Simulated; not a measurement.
With DFT-r²SCAN+D4 with PAW potentials, Ru in the hcp (Mg type) structure (P6_3/mmc) relaxes to a = 2.700 Å, c = 4.259 Å. Ru has 12 nearest neighbours from 2.64 Å (anticuboctahedral).

Electronic character: metallic (no gap).

Measured, for comparison: V (Å³/atom) 13.45 [static lattice; 0 K; as given in K. Lejaeghere, V. Van Speybroeck, G. Van Oost et al., Critical reviews in solid state and materials sciences (2013), arXiv:1204.2733] against 13.44. The calculation is for a static lattice.

The r²SCAN+D4 relaxation kept the symmetry of its start. No spin polarisation was allowed. The pairwise dispersion correction was not fitted to metals. Axis ratios of metals converge slowly with the k-mesh, so a and c are less sure than the volume. Spin–orbit coupling is left out wherever it is not named.

Potentials: the earlier of the program's two PAW sets. The files were generated under PBE; for other functionals the program regenerates the frozen cores, and for LDA and PBEsol the local potential too.
